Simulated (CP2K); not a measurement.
# HCN (hydrogen cyanide): r2SCAN/TZV2P-MOLOPT-SCAN-GTH (core potential), part 2 of 2

CP2K 2026.2. Earlier steps stand in the parts before.

## Step 3: The doublet cation, same level

Contents of gas.inp:

```
&GLOBAL
    PROJECT gas
    RUN_TYPE ENERGY
    PRINT_LEVEL MEDIUM
&END GLOBAL

&FORCE_EVAL
    METHOD QS
    &DFT
        BASIS_SET_FILE_NAME BASIS_MOLOPT_UZH
        POTENTIAL_FILE_NAME POTENTIAL_UZH
        CHARGE 1
        MULTIPLICITY 2
        LSD T
        &QS
            METHOD GPW
            EPS_DEFAULT 1.0E-10
        &END QS
        &MGRID
            CUTOFF 550
            REL_CUTOFF 50
            NGRIDS 4
        &END MGRID
        &POISSON
            PERIODIC NONE
            POISSON_SOLVER MULTIPOLE
        &END POISSON
        &SCF
            SCF_GUESS ATOMIC
            EPS_SCF 1.0E-06
            MAX_SCF 40
            &OT ON
                MINIMIZER CG
                PRECONDITIONER FULL_SINGLE_INVERSE
                LINESEARCH 3PNT
            &END OT
            &OUTER_SCF
                EPS_SCF 1.0E-06
                MAX_SCF 10
            &END OUTER_SCF
        &END SCF
        &XC
            &XC_FUNCTIONAL
                &MGGA_X_R2SCAN
                &END MGGA_X_R2SCAN
                &MGGA_C_R2SCAN
                &END MGGA_C_R2SCAN
            &END XC_FUNCTIONAL
        &END XC
        &PRINT
            &MOMENTS
                PERIODIC F
                REFERENCE COM
                MAX_MOMENT 1
            &END MOMENTS
            &MO_CUBES
                NLUMO 5
                NHOMO -1
                WRITE_CUBE F
            &END MO_CUBES
            &HIRSHFELD OFF
            &END HIRSHFELD
        &END PRINT
    &END DFT
    &SUBSYS
        &CELL
            ABC [angstrom] 7.5 9.1 7.5
            PERIODIC NONE
        &END CELL
        &COORD
            C     -0.005600    -0.024400    -0.005600
            N      0.252000     1.061000     0.255200
            H     -0.246400    -1.036600    -0.249500
        &END COORD
        &TOPOLOGY
            &CENTER_COORDINATES
            &END CENTER_COORDINATES
        &END TOPOLOGY
        &KIND C
            BASIS_SET TZV2P-MOLOPT-SCAN-GTH-q4
            POTENTIAL GTH-SCAN-q4
        &END KIND
        &KIND N
            BASIS_SET TZV2P-MOLOPT-SCAN-GTH-q5
            POTENTIAL GTH-SCAN-q5
        &END KIND
        &KIND H
            BASIS_SET TZV2P-MOLOPT-SCAN-GTH-q1
            POTENTIAL GTH-SCAN-q1
        &END KIND
    &END SUBSYS
&END FORCE_EVAL
```

Launch:

```bash
$ OMP_NUM_THREADS=1 cp2k.psmp -i gas.inp > gas.out 2>&1
```

The program printed:

```text
CP2K| version string:                                       CP2K version 2026.2
 CP2K| Input file name                                                   gas.inp

 GLOBAL| Basis set file name                                    BASIS_MOLOPT_UZH
 GLOBAL| Potential file name                                       POTENTIAL_UZH
 GLOBAL| Coordinate file name                                      __STD_INPUT__
 GLOBAL| Method name                                                        CP2K
 GLOBAL| Project name                                                        gas
 GLOBAL| Run type                                                         ENERGY
 GLOBAL| FFT library                                                       FFTW3
 GLOBAL| Diagonalization library                                       ScaLAPACK
 GLOBAL| Global print level                                               MEDIUM
 GLOBAL| Total number of message passing processes                             1
 GLOBAL| Number of threads for this process                                    1
 GLOBAL| CPU model name                                                  UNKNOWN

 CELL| Volume [angstrom^3]:                                           511.875000
 CELL| Vector a [angstrom]:       7.500     0.000     0.000   |a| =     7.500000
 CELL| Vector b [angstrom]:       0.000     9.100     0.000   |b| =     9.100000
 CELL| Vector c [angstrom]:       0.000     0.000     7.500   |c| =     7.500000
 CELL| Angle (b,c), alpha [degree]:                                    90.000000
 CELL| Angle (a,c), beta  [degree]:                                    90.000000
 CELL| Angle (a,b), gamma [degree]:                                    90.000000
 CELL| Numerically orthorhombic:                                             YES
 CELL| Periodicity                                                          NONE

 GENERATE|  Preliminary Number of Bonds generated:                             0
 GENERATE|  Achieved consistency in connectivity generation.

 PW_GRID| Information for grid number                                          1
 PW_GRID| Cutoff [a.u.]                                                     38.4
 PW_GRID| spherical cutoff:                                                   NO
 PW_GRID|   Bounds   1              0      49                Points:          50
 PW_GRID|   Bounds   2              0      49                Points:          50
 PW_GRID|   Bounds   3              0      49                Points:          50
 PW_GRID| Volume element (a.u.^3)  0.2763E-01     Volume (a.u.^3)      3454.3038
 PW_GRID| Grid span                                                    HALFSPACE

 DFT| Spin unrestricted (spin-polarized) Kohn-Sham calculation               UKS
 DFT| Multiplicity                                                             2
 DFT| Number of spin states                                                    2
 DFT| Charge                                                                   1
 DFT| Self-interaction correction (SIC)                                       NO
 DFT| Cutoffs: density                                              1.000000E-10
 DFT|          gradient                                             1.000000E-10
 DFT|          tau                                                  1.000000E-10
 DFT|          cutoff_smoothing_range                               0.000000E+00
 DFT| XC density smoothing                                                  NONE
 DFT| XC derivatives                                                          PW

 FUNCTIONAL| MGGA_X_R2SCAN:
 FUNCTIONAL| {scale=1.000, spin-polarized}
 FUNCTIONAL| MGGA_C_R2SCAN:
 FUNCTIONAL| {scale=1.000, spin-polarized}

 QS| Method:                                                                 GPW
 QS| Density plane wave grid type                        NON-SPHERICAL FULLSPACE
 QS| Number of grid levels:                                                    4
 QS| Density cutoff [a.u.]:                                                275.0
 QS| Multi grid cutoff [a.u.]: 1) grid level                               275.0
 QS|                           2) grid level                                91.7
 QS|                           3) grid level                                30.6
 QS|                           4) grid level                                10.2
 QS| Grid level progression factor:                                          3.0
 QS| Relative density cutoff [a.u.]:                                        25.0
 QS| Interaction thresholds: eps_pgf_orb:                                1.0E-05
 QS|                         eps_filter_matrix:                          0.0E+00
 QS|                         eps_core_charge:                            1.0E-12
 QS|                         eps_rho_gspace:                             1.0E-10
 QS|                         eps_rho_rspace:                             1.0E-10
 QS|                         eps_gvg_rspace:                             1.0E-05
 QS|                         eps_ppl:                                    1.0E-02
 QS|                         eps_ppnl:                                   1.0E-07

 ATOMIC KIND INFORMATION

  1. Atomic kind: C                                     Number of atoms:       1

     Orbital Basis Set                                  TZV2P-MOLOPT-SCAN-GTH-q4

[... 157 lines left out ...]
  Decoupling Energy:                                               0.1057163258
[... 27 lines left out ...]
  Decoupling Energy:                                               0.1018618955
[... 27 lines left out ...]
  Decoupling Energy:                                               0.1019431668
[... 27 lines left out ...]
  Decoupling Energy:                                               0.1019411866
[... 27 lines left out ...]
  Decoupling Energy:                                               0.1019441621
[... 27 lines left out ...]
  Decoupling Energy:                                               0.1018490243
[... 27 lines left out ...]
  Decoupling Energy:                                               0.1018298475
[... 27 lines left out ...]
  Decoupling Energy:                                               0.1018270387
[... 27 lines left out ...]
  Decoupling Energy:                                               0.1018275606
[... 45 lines left out ...]
  Decoupling Energy:                                               0.1018275941
[... 27 lines left out ...]
  Decoupling Energy:                                               0.1018289843
[... 27 lines left out ...]
  Decoupling Energy:                                               0.1018298716
[... 27 lines left out ...]
  Decoupling Energy:                                               0.1018547069
[... 27 lines left out ...]
  Decoupling Energy:                                               0.1018280155
[... 27 lines left out ...]
  Decoupling Energy:                                               0.1018274605
[... 27 lines left out ...]
  Decoupling Energy:                                               0.1018222373
[... 27 lines left out ...]
  Decoupling Energy:                                               0.1018266916
[... 27 lines left out ...]
  Decoupling Energy:                                               0.1018265939
[... 45 lines left out ...]
  Decoupling Energy:                                               0.1018266270
[... 27 lines left out ...]
  Decoupling Energy:                                               0.1018267463
[... 27 lines left out ...]
  Decoupling Energy:                                               0.1018315327
[... 27 lines left out ...]
  Decoupling Energy:                                               0.1018255786
[... 27 lines left out ...]
  Decoupling Energy:                                               0.1018186377
[... 27 lines left out ...]
  Decoupling Energy:                                               0.1018164721
[... 27 lines left out ...]
  Decoupling Energy:                                               0.1018287013
[... 27 lines left out ...]
  Decoupling Energy:                                               0.1018275597
[... 27 lines left out ...]
  Decoupling Energy:                                               0.1018205686
[... 45 lines left out ...]
  Decoupling Energy:                                               0.1018210055
[... 27 lines left out ...]
  Decoupling Energy:                                               0.1018208902
[... 27 lines left out ...]
  Decoupling Energy:                                               0.1018193213
[... 27 lines left out ...]
  Decoupling Energy:                                               0.1018170679
[... 27 lines left out ...]
  Decoupling Energy:                                               0.1018223449
[... 27 lines left out ...]
  Decoupling Energy:                                               0.1018217647
[... 27 lines left out ...]
  Decoupling Energy:                                               0.1018229551
[... 27 lines left out ...]
  Decoupling Energy:                                               0.1018249155
[... 37 lines left out ...]
  Core Hamiltonian energy:                                     11.36309060199469
[... 35 lines left out ...]
  Decoupling Energy:                                               0.1018228251
[... 27 lines left out ...]
  Decoupling Energy:                                               0.1018228703
[... 27 lines left out ...]
  Decoupling Energy:                                               0.1018230081
[... 27 lines left out ...]
  Decoupling Energy:                                               0.1018231377
[... 27 lines left out ...]
  Decoupling Energy:                                               0.1018230440
[... 27 lines left out ...]
  Decoupling Energy:                                               0.1018229201
[... 1 line left out ...]
  Decoupling Energy:                                               0.1018229472
     - OT LS       0.39E+00    1.7                      -15.6685153225
  Decoupling Energy:                                               0.1018229580
     - OT LS       0.25E+00    1.7                      -15.6685153224
  Decoupling Energy:                                               0.1018229443
    28 OT CG       0.20E+00    3.0     0.00000156       -15.6685153225 -2.22E-10
  Decoupling Energy:                                               0.1018229569
     - OT LS       0.28E+00    1.6                      -15.6685153226
  Decoupling Energy:                                               0.1018229620
     - OT LS       0.19E+00    1.6                      -15.6685153226
  Decoupling Energy:                                               0.1018229562
    29 OT CG       0.15E+00    3.0     0.00000089       -15.6685153226 -1.22E-10

  *** SCF run converged in    29 steps ***

  Electronic density on regular grids:         -9.0000000000        0.0000000000
  Core density on regular grids:                9.9999999994       -0.0000000006
  Total charge density on r-space grids:        0.9999999994
  Total charge density g-space grids:           0.9999999994

  Overlap energy of the core charge distribution:               0.00000830722510
  Self energy of the core charge distribution:                -39.64370979671752
  Core Hamiltonian energy:                                     11.36305823427689
  Hartree energy:                                              16.78285409549562
  Exchange-correlation energy:                                 -4.17072616290990

  Total energy:                                               -15.66851532262982

  outer SCF iter =    5 RMS gradient =   0.89E-06 energy =        -15.6685153226
  outer SCF loop converged in   5 iterations or  557 steps

  Integrated spin density:                                          1.0000000000
  Integrated absolute spin density:                                 1.1316743177
  Ideal and single determinant S**2 :                    0.750000       0.764516

 !-----------------------------------------------------------------------------!
                     Mulliken Population Analysis

 #  Atom  Element  Kind  Atomic population (alpha,beta) Net charge  Spin moment
       1     C        1         1.956804     1.578305     0.464891     0.378500
       2     N        2         2.652806     2.019364     0.327831     0.633442
       3     H        3         0.390390     0.402332     0.207278    -0.011942
 # Total charge and spin        5.000000     4.000000     1.000000     1.000000

 !-----------------------------------------------------------------------------!

 ELECTRIC/MAGNETIC MOMENTS
  Reference Point [Bohr]              7.30592328      9.52079980      7.30874442
  Charges
    Electronic=     -9.00000000    Core=    10.00000000    Total=     1.00000000
  Dipoles are based on the traditional operator.
  Dipole moment [Debye]
    X= -0.8964908E+00 Y= -0.2943576E+01 Z= -0.9981864E+00  Total=      3.2349210

  Eigenvalues of the occupied subspace spin            1
 ---------------------------------------------
      -1.33960055     -0.93012307     -0.79834678     -0.73399450
      -0.72987447
 Fermi Energy [eV] :  -19.860894

  Eigenvalues of the occupied subspace spin            2
 ---------------------------------------------
      -1.27795643     -0.91437899     -0.71689926     -0.71351512
 Fermi Energy [eV] :  -19.415734

  Using OT eigensolver for additional unoccupied orbitals spin            1
  Lowest Eigenvalues of the unoccupied subspace spin            1
 -----------------------------------------------------
 OT| Eigensolver reached convergence in 69 iterations
      -0.41697318     -0.37667382     -0.21575390     -0.08597464
      -0.01301675

  Using OT eigensolver for additional unoccupied orbitals spin            2
  Lowest Eigenvalues of the unoccupied subspace spin            2
 -----------------------------------------------------
 OT| Eigensolver reached convergence in 61 iterations
      -0.64339868     -0.36847595     -0.31594442     -0.20099411
      -0.07627870

 HOMO - LUMO gap [eV] :    8.514477
 HOMO - LUMO gap [eV] :    1.907965

 ENERGY| Total FORCE_EVAL ( QS ) energy [hartree]            -15.668515322629819

 MEMORY| Estimated peak process memory [MiB]                                 967

 -------------------------------------------------------------------------------
 ----                             MULTIGRID INFO                            ----
 -------------------------------------------------------------------------------
 count for grid        1:          23843          cutoff [a.u.]          275.00
 count for grid        2:          18863          cutoff [a.u.]           91.67
 count for grid        3:          13079          cutoff [a.u.]           30.56
 count for grid        4:           2442          cutoff [a.u.]           10.19
 total gridlevel count  :          58227

 -------------------------------------------------------------------------------
 -                                                                             -
 -                                T I M I N G                                  -
 -                                                                             -
 -------------------------------------------------------------------------------
 SUBROUTINE                       CALLS  ASD         SELF TIME        TOTAL TIME
                                MAXIMUM       AVERAGE  MAXIMUM  AVERAGE  MAXIMUM
 CP2K                                 1  1.0    0.092    0.092 1187.499 1187.499
 qs_energies                          1  2.0    0.000    0.000 1187.013 1187.013
 scf_env_do_scf                       1  3.0    0.001    0.001 1185.613 1185.613
 scf_env_do_scf_inner_loop          557  4.0    0.055    0.055 1172.887 1172.887
 qs_ks_update_qs_env                562  5.0    0.004    0.004  878.245  878.245
 rebuild_ks_matrix                  557  6.0    0.001    0.001  878.204  878.204
 qs_ks_build_kohn_sham_matrix       557  7.0    0.064    0.064  878.202  878.202
 qs_vxc_create                      557  8.0    0.010    0.010  776.495  776.495
 xc_rho_set_and_dset_create         557 10.0    6.297    6.297  680.774  680.774
 xc_functional_eval                1114 11.0    0.009    0.009  532.769  532.769
 libxc_lsd_eval                    1114 12.0  532.743  532.743  532.760  532.760
 fft_wrap_pw1pw2                  19228  9.5    0.312    0.312  504.264  504.264
 fft_wrap_pw1pw2_280              10264 11.1    2.040    2.040  479.045  479.045
 xc_exc_calc                        368  9.0    1.815    1.815  395.136  395.136
 xc_vxc_pw_create                   189  9.0    2.861    2.861  381.350  381.350
 -------------------------------------------------------------------------------

 -------------------------------------------------------------------------------
```

Run time: 20 min. Hardware: 1 thread of Arm Neoverse V1, shared host; peak memory 0.94 GiB.

## Step 4: Outcome

The summary covers parts 1 to 2.

Level: r2SCAN/TZV2P-MOLOPT-SCAN-GTH (core potential).

| quantity | value |
| --- | --- |
| singlet HCN: total energy | -16.16470 Eh |
| singlet HCN: dipole moment | 3.05 D |
| singlet HCN: HOMO energy | -9.32 eV |
| singlet HCN: LUMO energy | -0.55 eV |
| singlet HCN: HOMO–LUMO gap | 8.78 eV |
| doublet cation: total energy | -15.66852 Eh |
| doublet cation: HOMO energy (highest over α and β) | -19.42 eV |
| doublet cation: LUMO energy (lowest over α and β) | -17.51 eV |
| doublet cation: ⟨S²⟩ | 0.765 |
| vertical ionisation energy (to the doublet cation) | 13.502 eV |

**Reading.** The vertical ionisation energy comes to 13.50 eV (1303 kJ/mol). −ε(HOMO) before ionisation, 9.32 eV, is 4.18 eV below this ionisation energy. The measured vertical value is 13.61 eV (NIST CCCBDB): this level is 0.11 eV (0.8 %) too low. At r2SCAN/TZV2P-MOLOPT-SCAN-GTH: The measured dipole moment is 2.98 D (NIST CCCBDB); the computed value is 0.07 D (2.5 %) too high.
